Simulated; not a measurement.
# H₂S with CS₂: structure and interaction energy, part 2 of 4

Gaussian basis. The steps go on from the part before.

### Step 6. PBE0-D4/def2-TZVPPD

File ab/in.yaml:

```yaml
crystal:
  periodic: [false, false, false]
  atoms:
    - {symbol: S, position_ang: [-0.122124, -0.129850, -2.309727]}
    - {symbol: H, position_ang: [-0.102308, -1.042407, -1.326049]}
    - {symbol: H, position_ang: [-0.049455, 0.886572, -1.436555]}
    - {symbol: S, position_ang: [-0.052616, -1.443500, 1.783326]}
    - {symbol: C, position_ang: [0.091334, 0.095418, 1.693260]}
    - {symbol: S, position_ang: [0.235269, 1.633867, 1.595745]}
basis:
  gaussian: {orbitals: "def2-TZVPPD.json"}
hamiltonian: {xc: pbe0, dispersion: d4}
output: {orbitals: {seedname: orbitals}}
```

File a/in.yaml:

```yaml
crystal:
  periodic: [false, false, false]
  atoms:
    - {symbol: S, position_ang: [-0.122124, -0.129850, -2.309727]}
    - {symbol: H, position_ang: [-0.102308, -1.042407, -1.326049]}
    - {symbol: H, position_ang: [-0.049455, 0.886572, -1.436555]}
basis:
  gaussian:
    orbitals: "def2-TZVPPD.json"
    ghost_atoms:
      - {symbol: S, position_ang: [-0.052616, -1.443500, 1.783326]}
      - {symbol: C, position_ang: [0.091334, 0.095418, 1.693260]}
      - {symbol: S, position_ang: [0.235269, 1.633867, 1.595745]}
hamiltonian: {xc: pbe0, dispersion: d4}
```

File b/in.yaml:

```yaml
crystal:
  periodic: [false, false, false]
  atoms:
    - {symbol: S, position_ang: [-0.052616, -1.443500, 1.783326]}
    - {symbol: C, position_ang: [0.091334, 0.095418, 1.693260]}
    - {symbol: S, position_ang: [0.235269, 1.633867, 1.595745]}
basis:
  gaussian:
    orbitals: "def2-TZVPPD.json"
    ghost_atoms:
      - {symbol: S, position_ang: [-0.122124, -0.129850, -2.309727]}
      - {symbol: H, position_ang: [-0.102308, -1.042407, -1.326049]}
      - {symbol: H, position_ang: [-0.049455, 0.886572, -1.436555]}
hamiltonian: {xc: pbe0, dispersion: d4}
```

One command serves all of them, each in its own folder.

The run is started by

```console
$ dft run in.yaml --threads 4 --pin off --events-out ev --progress --plain --max-ram 9574MiB
```

ab printed, shortened:

```text
Functional definition: PBE0
  name "PBE0"
  cite "Adamo & Barone, J. Chem. Phys. 110, 6158 (1999) doi:10.1063/1.478522"
  cite "Perdew, Burke & Ernzerhof, Phys. Rev. Lett. 77, 3865 (1996) doi:10.1103/PhysRevLett.77.3865"
  parent pbe
[...]
1360 factors; their error is unknown
[...]
mean field -33564.44939993 eV, -1233.4707646465 hartree, gradient 4.4e-5 eV, S^2 0.000000; 0 other end points of the search recorded, 0 dependent functions left out
reference -33564.44945375 eV, -1233.4707666242 hartree; 28, 28 occupied and 196, 196 virtual orbitals, 1360 factors
Total energy: -33564.57976076 eV, -1233.4755553185 hartree
```

Output in a, shortened:

```text
[... 5 set-up lines as earlier in the session ...]
[...]
1260 factors; their error is unknown
[...]
mean field -10864.51440462 eV, -399.2635401375 hartree, gradient 1.5e-5 eV, S^2 0.000000; 0 other end points of the search recorded, 0 dependent functions left out
reference -10864.51443971 eV, -399.2635414269 hartree; 9, 9 occupied and 215, 215 virtual orbitals, 1260 factors
Total energy: -10864.52662156 eV, -399.2639891018 hartree
```

Output in b, shortened:

```text
[... 5 set-up lines as earlier in the session ...]
[...]
1305 factors; their error is unknown
[...]
mean field -22699.91953136 eV, -834.2066562194 hartree, gradient 8.3e-5 eV, S^2 0.000000; 0 other end points of the search recorded, 0 dependent functions left out
reference -22699.91957725 eV, -834.2066579057 hartree; 19, 19 occupied and 205, 205 virtual orbitals, 1305 factors
Total energy: -22699.98415637 eV, -834.2090311448 hartree
```

They took 1.9 s (ab), 1.1 s (a), 1.4 s (b) on 4 threads of Intel Xeon Platinum 8488C, shared host; peak memory 0.58 GiB.

E(ab) − E(a) − E(b) = -1.59 kcal/mol.

Fields of ab:

The fields below are evaluated on a grid from the run's orbitals.

Frontier orbitals at PBE0-D4/def2-TZVPPD, with the share of their density that lies nearest to each atom:

| orbital | energy (eV) | lies on |
| --- | --- | --- |
| HOMO | -7.46 | S1 77 %; H2, H3 about 11 % each |
| LUMO | -2.31 | C5 38 %; S4, S6 about 29 % each |

ELF in a plane through or near 6 of the atoms.

Values, 10 rows by 14 columns:
```
0.00 0.00 0.00 0.00 0.00 0.00 0.00 0.00 0.00 0.00 0.00 0.00 0.00 0.00
0.00 0.00 0.00 0.00 0.00 0.00 0.00 0.05 0.20 0.27 0.21 0.06 0.00 0.00
0.00 0.00 0.00 0.00 0.05 0.07 0.01 0.55 0.86 0.84 0.86 0.61 0.09 0.00
0.00 0.01 0.10 0.17 0.73 0.98 0.07 0.58 0.78 0.59 0.73 0.72 0.18 0.00
0.00 0.26 0.77 0.60 0.71 0.97 0.33 0.17 0.73 0.84 0.74 0.29 0.02 0.00
0.01 0.40 0.88 0.25 0.27 0.62 0.11 0.10 0.66 0.55 0.66 0.16 0.01 0.00
0.00 0.08 0.42 0.49 0.89 1.00 0.24 0.37 0.71 0.21 0.69 0.53 0.10 0.00
0.00 0.00 0.01 0.03 0.35 0.63 0.01 0.67 0.89 0.34 0.85 0.75 0.17 0.00
0.00 0.00 0.00 0.00 0.00 0.00 0.01 0.27 0.62 0.68 0.62 0.31 0.02 0.00
0.00 0.00 0.00 0.00 0.00 0.00 0.00 0.00 0.02 0.03 0.02 0.00 0.00 0.00
```
The map spans 9.8 Å across and 8.3 Å up, centred on the molecule. Atoms in the plane (x, y in Å): S1 (-2.3, 0.0), H2 (-1.4, -1.0), H3 (-1.4, 1.0), S4 (1.7, -1.5), C5 (1.7, 0.0), S6 (1.7, 1.5).

On the surface of density 0.002 e/bohr³ the electrostatic potential runs from -0.83 V near S1 to 1.22 V near S4.

### Step 7. B3LYP-D4/def2-TZVPPD

Edit ab/in.yaml of step 6 so:

```diff
@@ -11,3 +11,2 @@
   gaussian: {orbitals: "def2-TZVPPD.json"}
-hamiltonian: {xc: pbe0, dispersion: d4}
-output: {orbitals: {seedname: orbitals}}
+hamiltonian: {xc: {name: B3LYP}, dispersion: d4}
```

Edit a/in.yaml of step 6 so:

```diff
@@ -13,2 +13,2 @@
       - {symbol: S, position_ang: [0.235269, 1.633867, 1.595745]}
-hamiltonian: {xc: pbe0, dispersion: d4}
+hamiltonian: {xc: {name: B3LYP}, dispersion: d4}
```

Edit b/in.yaml of step 6 so:

```diff
@@ -13,2 +13,2 @@
       - {symbol: H, position_ang: [-0.049455, 0.886572, -1.436555]}
-hamiltonian: {xc: pbe0, dispersion: d4}
+hamiltonian: {xc: {name: B3LYP}, dispersion: d4}
```

One command serves all of them, each in its own folder.

The run is started by

```console
$ dft run in.yaml --threads 4 --pin off --events-out ev --progress --plain --max-ram 9574MiB
```

Output in ab, shortened:

```text
Functional definition: B3LYP
  name "B3LYP"
  cite "Stephens, Devlin, Chabalowski & Frisch, J. Phys. Chem. 98, 11623 (1994) doi:10.1021/j100096a001"
  cite "Becke, Phys. Rev. A 38, 3098 (1988) doi:10.1103/PhysRevA.38.3098"
  cite "Lee, Yang & Parr, Phys. Rev. B 37, 785 (1988) doi:10.1103/PhysRevB.37.785"
  cite "Vosko, Wilk & Nusair, Can. J. Phys. 58, 1200 (1980) doi:10.1139/p80-159"
[...]
1324 factors; their error is unknown
[...]
mean field -33578.69939768 eV, -1233.9944424048 hartree, gradient 4.4e-5 eV, S^2 0.000000; 0 other end points of the search recorded, 0 dependent functions left out
reference -33578.69970867 eV, -1233.9944538336 hartree; 28, 28 occupied and 196, 196 virtual orbitals, 1324 factors
Total energy: -33578.93802887 eV, -1234.0032119392 hartree
```

Output in a, shortened:

```text
[... 6 set-up lines as earlier in the session ...]
[...]
1248 factors; their error is unknown
[...]
mean field -10868.99043125 eV, -399.4280310822 hartree, gradient 1.6e-5 eV, S^2 0.000000; 0 other end points of the search recorded, 0 dependent functions left out
reference -10868.99064524 eV, -399.4280389461 hartree; 9, 9 occupied and 215, 215 virtual orbitals, 1248 factors
Total energy: -10869.01508522 eV, -399.4289370987 hartree
```

b printed, shortened:

```text
[... 6 set-up lines as earlier in the session ...]
[...]
1281 factors; their error is unknown
[...]
mean field -22709.72554676 eV, -834.5670206387 hartree, gradient 6.9e-6 eV, S^2 0.000000; 0 other end points of the search recorded, 0 dependent functions left out
reference -22709.72581672 eV, -834.5670305596 hartree; 19, 19 occupied and 205, 205 virtual orbitals, 1281 factors
Total energy: -22709.85434287 eV, -834.5717538083 hartree
```

They took 1.8 s (ab), 1.1 s (a), 1.6 s (b) on 4 threads of Intel Xeon Platinum 8488C, shared host.

E(ab) − E(a) − E(b) = -1.58 kcal/mol.

### Step 8. wB97X-V/def2-TZVPPD

Each input of step 7 (ab, a, b) changes in the same lines:

```diff
-hamiltonian: {xc: {name: B3LYP}, dispersion: d4}
+hamiltonian: {xc: {name: wB97X-V}}
```

The same command starts each run, in its folder.

The run is started by

```console
$ dft run in.yaml --threads 4 --pin off --events-out ev --progress --plain --max-ram 9574MiB
```

ab printed, shortened:

```text
Functional definition: wB97X-V
  name "wB97X-V"
  cite "Mardirossian & Head-Gordon, Phys. Chem. Chem. Phys. 16, 9904 (2014) doi:10.1039/C3CP54374A"
  cite "Becke, J. Chem. Phys. 107, 8554 (1997) doi:10.1063/1.475007"
  cite "Vydrov & Van Voorhis, J. Chem. Phys. 133, 244103 (2010) doi:10.1063/1.3521275"
[...]
      + integral(e_c_pw_opposite_spin*poly(b97_u_opposite, cos0, cos1)) + vv10(b, c)
1309 factors; their error is unknown
275 factors; integrals over basis functions are off by at most 5.1e-5 eV
[...]
mean field -33571.56042104 eV, -1233.7320898523 hartree, gradient 7.6e-5 eV, S^2 0.000000; 0 other end points of the search recorded, 0 dependent functions left out
reference -33571.56041767 eV, -1233.7320897285 hartree; 28, 28 occupied and 196, 196 virtual orbitals, 1309 factors
Total energy: -33571.56041767 eV, -1233.7320897285 hartree
```

Log of a, shortened:

```text
[... 5 set-up lines as earlier in the session ...]
[...]
      + integral(e_c_pw_opposite_spin*poly(b97_u_opposite, cos0, cos1)) + vv10(b, c)
1243 factors; their error is unknown
266 factors; integrals over basis functions are off by at most 5.9e-5 eV
[...]
mean field -10866.69357453 eV, -399.3436231546 hartree, gradient 1.5e-5 eV, S^2 0.000000; 0 other end points of the search recorded, 0 dependent functions left out
reference -10866.69357232 eV, -399.3436230733 hartree; 9, 9 occupied and 215, 215 virtual orbitals, 1243 factors
Total energy: -10866.69357232 eV, -399.3436230733 hartree
```

b printed, shortened:

```text
[... 5 set-up lines as earlier in the session ...]
[...]
      + integral(e_c_pw_opposite_spin*poly(b97_u_opposite, cos0, cos1)) + vv10(b, c)
1271 factors; their error is unknown
270 factors; integrals over basis functions are off by at most 5.6e-5 eV
[...]
mean field -22704.81153812 eV, -834.3864341521 hartree, gradient 1.5e-5 eV, S^2 0.000000; 0 other end points of the search recorded, 0 dependent functions left out
reference -22704.81153527 eV, -834.3864340470 hartree; 19, 19 occupied and 205, 205 virtual orbitals, 1271 factors
Total energy: -22704.81153527 eV, -834.3864340470 hartree
```

Wall times: 3.6 s (ab), 2.7 s (a), 3 s (b) on 4 threads of Intel Xeon Platinum 8488C, shared host; peak memory 0.6 GiB.

E(ab) − E(a) − E(b) = -1.28 kcal/mol.

### Step 9. wB97M-V/def2-TZVPPD

The same edit goes into each in.yaml of step 8 (ab, a, b):

```diff
-hamiltonian: {xc: {name: wB97X-V}}
+hamiltonian: {xc: {name: wB97M-V}}
```

The same command starts each run, in its folder.

The run is started by

```console
$ dft run in.yaml --threads 4 --pin off --events-out ev --progress --plain --max-ram 9574MiB
```

Output in ab, shortened:

```text
Functional definition: wB97M-V
  name "wB97M-V"
  cite "Mardirossian & Head-Gordon, J. Chem. Phys. 144, 214110 (2016) doi:10.1063/1.4952647"
[... 2 set-up lines as earlier in the session ...]
  # Of w^i u^j: cxij and so on, Table III.
[...]
  gx(w, u) = 1 - cx + cx01*u + cx10*w
[...]
      + integral(e_c_pw_mod_opposite_spin*gos(b97_w_opposite, b97_u_opposite)) + vv10(b, c)
1246 factors; their error is unknown
275 factors; integrals over basis functions are off by at most 5.1e-5 eV
[...]
mean field -33574.88429156 eV, -1233.8542398409 hartree, gradient 9.0e-5 eV, S^2 0.000000; 0 other end points of the search recorded, 0 dependent functions left out
reference -33574.88438157 eV, -1233.8542431486 hartree; 28, 28 occupied and 196, 196 virtual orbitals, 1246 factors
Total energy: -33574.88438157 eV, -1233.8542431486 hartree
```

Log of a, shortened:

```text
[... 5 set-up lines as earlier in the session ...]
  # Of w^i u^j: cxij and so on, Table III.
[...]
  gx(w, u) = 1 - cx + cx01*u + cx10*w
[...]
      + integral(e_c_pw_mod_opposite_spin*gos(b97_w_opposite, b97_u_opposite)) + vv10(b, c)
1222 factors; their error is unknown
266 factors; integrals over basis functions are off by at most 5.9e-5 eV
[...]
mean field -10867.54496672 eV, -399.3749112405 hartree, gradient 1.5e-5 eV, S^2 0.000000; 0 other end points of the search recorded, 0 dependent functions left out
reference -10867.54502557 eV, -399.3749134030 hartree; 9, 9 occupied and 215, 215 virtual orbitals, 1222 factors
Total energy: -10867.54502557 eV, -399.3749134030 hartree
```

b printed, shortened:

```text
[... 5 set-up lines as earlier in the session ...]
  # Of w^i u^j: cxij and so on, Table III.
[...]
  gx(w, u) = 1 - cx + cx01*u + cx10*w
[...]
      + integral(e_c_pw_mod_opposite_spin*gos(b97_w_opposite, b97_u_opposite)) + vv10(b, c)
1229 factors; their error is unknown
270 factors; integrals over basis functions are off by at most 5.6e-5 eV
[...]
mean field -22707.28522321 eV, -834.4773404023 hartree, gradient 2.7e-5 eV, S^2 0.000000; 0 other end points of the search recorded, 0 dependent functions left out
reference -22707.28530171 eV, -834.4773432869 hartree; 19, 19 occupied and 205, 205 virtual orbitals, 1229 factors
Total energy: -22707.28530171 eV, -834.4773432869 hartree
```

Times: 3.9 s (ab), 2.8 s (a), 3.6 s (b) on 4 threads of Intel Xeon Platinum 8488C, shared host; peak memory 0.62 GiB.

E(ab) − E(a) − E(b) = -1.25 kcal/mol.

### Step 10. B2PLYP/def2-TZVPPD

The same edit goes into each in.yaml of step 9 (ab, a, b):

```diff
-hamiltonian: {xc: {name: wB97M-V}}
+hamiltonian: {xc: {name: B2PLYP}}
```

Each run has its own folder and the same command.

The run is started by

```console
$ dft run in.yaml --threads 4 --pin off --events-out ev --progress --plain --max-ram 9574MiB
```

Log of ab, shortened:

```text
Functional definition: B2PLYP
  name "B2PLYP"
  cite "Grimme, J. Chem. Phys. 124, 034108 (2006) doi:10.1063/1.2148954"
[... 2 set-up lines as earlier in the session ...]
[...]
1290 factors; integrals over basis functions are off by at most 9.9e-4 eV
[...]
mean field -33559.70593918 eV, -1233.2964456793 hartree, gradient 4.9e-6 eV, S^2 0.000000; 0 other end points of the search recorded, 0 dependent functions left out
16 core orbitals not correlated: weight in the atoms' cores, before any rotation towards them, 1.000 or more for the frozen orbitals, at most 0.000 for the correlated occupied ones
reference -33559.70613325 eV, -1233.2964528111 hartree; 12, 12 occupied and 196, 196 virtual orbitals, 1290 factors
second order -23.69560777 eV of doubles, -0.00000000 eV of singles
Total energy: -33566.10394735 eV, -1233.5315681427 hartree
```

Log of a, shortened:

```text
[... 5 set-up lines as earlier in the session ...]
[...]
1292 factors; integrals over basis functions are off by at most 9.8e-4 eV
[...]
mean field -10863.12969870 eV, -399.2126531333 hartree, gradient 2.7e-6 eV, S^2 0.000000; 0 other end points of the search recorded, 0 dependent functions left out
5 core orbitals not correlated: weight in the atoms' cores, before any rotation towards them, 1.000 or more for the frozen orbitals, at most 0.000 for the correlated occupied ones
reference -10863.12982990 eV, -399.2126579551 hartree; 4, 4 occupied and 215, 215 virtual orbitals, 1292 factors
second order -6.41843212 eV of doubles, -0.00000000 eV of singles
Total energy: -10864.86280658 eV, -399.2763436731 hartree
```

Output in b, shortened:

```text
[... 5 set-up lines as earlier in the session ...]
[...]
1295 factors; integrals over basis functions are off by at most 9.9e-4 eV
[...]
mean field -22696.59768270 eV, -834.0845805329 hartree, gradient 6.7e-6 eV, S^2 0.000000; 0 other end points of the search recorded, 0 dependent functions left out
11 core orbitals not correlated: weight in the atoms' cores, before any rotation towards them, 1.000 or more for the frozen orbitals, at most 0.000 for the correlated occupied ones
reference -22696.59785033 eV, -834.0845866932 hartree; 8, 8 occupied and 205, 205 virtual orbitals, 1295 factors
second order -17.12864292 eV of doubles, -0.00000000 eV of singles
Total energy: -22701.22258392 eV, -834.2545425178 hartree
```

Wall times: 2.9 s (ab), 1.9 s (a), 2.6 s (b) on 4 threads of Intel Xeon Platinum 8488C, shared host; peak memory 0.55 GiB.

Interaction energy, ab − a − b: -0.43 kcal/mol.

### Step 11. BLYP-D4/def2-TZVPPD

The same edit goes into each in.yaml of step 10 (ab, a, b):

```diff
-hamiltonian: {xc: {name: B2PLYP}}
+hamiltonian: {xc: {name: BLYP}, dispersion: d4}
```

The same command starts each run, in its folder.

The run is started by

```console
$ dft run in.yaml --threads 4 --pin off --events-out ev --progress --plain --max-ram 9574MiB
```

Log of ab, shortened:

```text
Functional definition: BLYP
  name "BLYP"
[... 2 set-up lines as earlier in the session ...]
[...]
1246 factors; their error is unknown
[...]
mean field -33577.07257046 eV, -1233.9346576074 hartree, gradient 6.5e-5 eV, S^2 0.000000; 0 other end points of the search recorded, 0 dependent functions left out
reference -33577.07297463 eV, -1233.9346724603 hartree; 28, 28 occupied and 196, 196 virtual orbitals, 1246 factors
Total energy: -33577.38347497 eV, -1233.9460831371 hartree
```

Output in a, shortened:

```text
[... 4 set-up lines as earlier in the session ...]
[...]
1222 factors; their error is unknown
[...]
mean field -10868.25410295 eV, -399.4009715163 hartree, gradient 2.5e-5 eV, S^2 0.000000; 0 other end points of the search recorded, 0 dependent functions left out
reference -10868.25439152 eV, -399.4009821208 hartree; 9, 9 occupied and 215, 215 virtual orbitals, 1222 factors
Total energy: -10868.29009083 eV, -399.4022940462 hartree
```

b printed, shortened:

```text
[... 4 set-up lines as earlier in the session ...]
[...]
1229 factors; their error is unknown
[...]
mean field -22708.85299537 eV, -834.5349549664 hartree, gradient 5.6e-5 eV, S^2 0.000000; 0 other end points of the search recorded, 0 dependent functions left out
reference -22708.85335227 eV, -834.5349680822 hartree; 19, 19 occupied and 205, 205 virtual orbitals, 1229 factors
Total energy: -22709.02616434 eV, -834.5413188087 hartree
```

Times: 1.3 s (ab), 0.95 s (a), 1.2 s (b) on 4 threads of Intel Xeon Platinum 8488C, shared host.

Interaction energy, ab − a − b: -1.55 kcal/mol.

### Step 12. revPBE-D4/def2-TZVPPD

The same edit goes into each in.yaml of step 11 (ab, a, b):

```diff
-hamiltonian: {xc: {name: BLYP}, dispersion: d4}
+hamiltonian: {xc: {name: revPBE}, dispersion: d4}
```

One command serves all of them, each in its own folder.

The run is started by

```console
$ dft run in.yaml --threads 4 --pin off --events-out ev --progress --plain --max-ram 9574MiB
```

ab printed, shortened:

```text
Functional definition: revPBE
  name "revPBE"
  cite "Zhang & Yang, Phys. Rev. Lett. 80, 890 (1998) doi:10.1103/PhysRevLett.80.890"
[... 1 set-up line as earlier in the session ...]
[...]
1246 factors; their error is unknown
[...]
mean field -33571.31718478 eV, -1233.7231510845 hartree, gradient 5.6e-5 eV, S^2 0.000000; 0 other end points of the search recorded, 0 dependent functions left out
reference -33571.31727513 eV, -1233.7231544049 hartree; 28, 28 occupied and 196, 196 virtual orbitals, 1246 factors
Total energy: -33571.69773521 eV, -1233.7371360551 hartree
```

a printed, shortened:

```text
[... 4 set-up lines as earlier in the session ...]
[...]
1222 factors; their error is unknown
[...]
mean field -10866.46263544 eV, -399.3351362995 hartree, gradient 5.1e-5 eV, S^2 0.000000; 0 other end points of the search recorded, 0 dependent functions left out
reference -10866.46269760 eV, -399.3351385840 hartree; 9, 9 occupied and 215, 215 virtual orbitals, 1222 factors
Total energy: -10866.52299301 eV, -399.3373543993 hartree
```

Log of b, shortened:

```text
[... 4 set-up lines as earlier in the session ...]
[...]
1229 factors; their error is unknown
[...]
mean field -22704.88685587 eV, -834.3892020282 hartree, gradient 3.7e-5 eV, S^2 0.000000; 0 other end points of the search recorded, 0 dependent functions left out
reference -22704.88693427 eV, -834.3892049095 hartree; 19, 19 occupied and 205, 205 virtual orbitals, 1229 factors
Total energy: -22705.10662695 eV, -834.3972784665 hartree
```

Times: 1.1 s (ab), 0.85 s (a), 1.2 s (b) on 4 threads of Intel Xeon Platinum 8488C, shared host.

E(ab) − E(a) − E(b) = -1.57 kcal/mol.

### Step 13. B97M-V/def2-TZVPPD

Each input of step 12 (ab, a, b) changes in the same lines:

```diff
-hamiltonian: {xc: {name: revPBE}, dispersion: d4}
+hamiltonian: {xc: {name: B97M-V}}
```

The same command starts each run, in its folder.

The run is started by

```console
$ dft run in.yaml --threads 4 --pin off --events-out ev --progress --plain --max-ram 9574MiB
```

Log of ab, shortened:

```text
Functional definition: B97M-V
  name "B97M-V"
  cite "Mardirossian & Head-Gordon, J. Chem. Phys. 142, 074111 (2015) doi:10.1063/1.4907719"
[... 2 set-up lines as earlier in the session ...]
  # Of w^i u^j: cxij and so on, Table III.
[...]
  gx(w, u) = cx00 + cx01*u + cx02*u^2 + (cx10 + cx11*u)*w
[...]
  gos(w, u) = cos00 + cos01*u + cos03*u^3 + cos10*w + cos32*w^3*u^2
[...]
      + integral(e_c_pw_mod_opposite_spin*gos(b97_w_opposite, b97_u_opposite)) + vv10(b, c)
1246 factors; their error is unknown
[...]
mean field -33569.05887884 eV, -1233.6401598720 hartree, gradient 4.0e-5 eV, S^2 0.000000; 0 other end points of the search recorded, 0 dependent functions left out
reference -33569.05898306 eV, -1233.6401637021 hartree; 28, 28 occupied and 196, 196 virtual orbitals, 1246 factors
Total energy: -33569.05898306 eV, -1233.6401637021 hartree
```

Output in a, shortened:

```text
[... 5 set-up lines as earlier in the session ...]
  # Of w^i u^j: cxij and so on, Table III.
[...]
  gx(w, u) = cx00 + cx01*u + cx02*u^2 + (cx10 + cx11*u)*w
[...]
  gos(w, u) = cos00 + cos01*u + cos03*u^3 + cos10*w + cos32*w^3*u^2
[...]
      + integral(e_c_pw_mod_opposite_spin*gos(b97_w_opposite, b97_u_opposite)) + vv10(b, c)
1222 factors; their error is unknown
[...]
mean field -10865.59095210 eV, -399.3031025275 hartree, gradient 2.2e-5 eV, S^2 0.000000; 0 other end points of the search recorded, 0 dependent functions left out
reference -10865.59102299 eV, -399.3031051326 hartree; 9, 9 occupied and 215, 215 virtual orbitals, 1222 factors
Total energy: -10865.59102299 eV, -399.3031051326 hartree
```

Output in b, shortened:

```text
[... 5 set-up lines as earlier in the session ...]
  # Of w^i u^j: cxij and so on, Table III.
[...]
  gx(w, u) = cx00 + cx01*u + cx02*u^2 + (cx10 + cx11*u)*w
[...]
  gos(w, u) = cos00 + cos01*u + cos03*u^3 + cos10*w + cos32*w^3*u^2
[...]
      + integral(e_c_pw_mod_opposite_spin*gos(b97_w_opposite, b97_u_opposite)) + vv10(b, c)
1229 factors; their error is unknown
[...]
mean field -22703.41030901 eV, -834.3349399321 hartree, gradient 3.1e-5 eV, S^2 0.000000; 0 other end points of the search recorded, 0 dependent functions left out
reference -22703.41039752 eV, -834.3349431846 hartree; 19, 19 occupied and 205, 205 virtual orbitals, 1229 factors
Total energy: -22703.41039752 eV, -834.3349431846 hartree
```

Wall times: 3.5 s (ab), 2.3 s (a), 2.7 s (b) on 4 threads of Intel Xeon Platinum 8488C, shared host.

Interaction energy, ab − a − b: -1.33 kcal/mol.

(Part 2 of 4 ends here.)
